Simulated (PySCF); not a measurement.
Zinc-blende AlP: Hartree–Fock at its full settings (GTH pseudopotentials; a composite of a triple-zeta basis on a 3×3×3 k mesh, a quadruple-zeta correction on 2×2×2 and a double-zeta correction to 4×4×4) and at cheaper ones, in a cell of 2 atoms.

| level and setting | equilibrium lattice constant a (Å) | bulk modulus B0 (GPa) |
|---|---|---|
| Hartree–Fock (PySCF) | 5.516 | 94.7 |
| Hartree–Fock/GTH-DZVP (2×2×2 k mesh) (PySCF) | 5.542 | 94.1 |
| Hartree–Fock/GTH-SZV (2×2×2 k mesh) (PySCF) | 5.626 | 82.2 |
| Hartree–Fock/STO-3G (Γ point alone) (PySCF) | 5.590 | 149 |
| Hartree–Fock/STO-3G (2×2×2 k mesh) (PySCF) | 5.237 | 201 |

Largest shifts from the full settings: lattice constant a -5.06 % (Hartree–Fock/STO-3G (2×2×2 k mesh)), against a difference of +1.19 % of the full result from the reference 5.451 Å (measured, static lattice: zero-point anharmonic expansion removed; as tabulated in Mejia-Rodriguez and Trickey (2018), arXiv:1807.09216); bulk modulus +112 % (Hartree–Fock/STO-3G (2×2×2 k mesh)).

Run with cheap settings on purpose, which may leave them unconverged: Hartree–Fock/GTH-DZVP (2×2×2 k mesh), Hartree–Fock/GTH-SZV (2×2×2 k mesh), Hartree–Fock/STO-3G (2×2×2 k mesh), Hartree–Fock/STO-3G (Γ point alone).
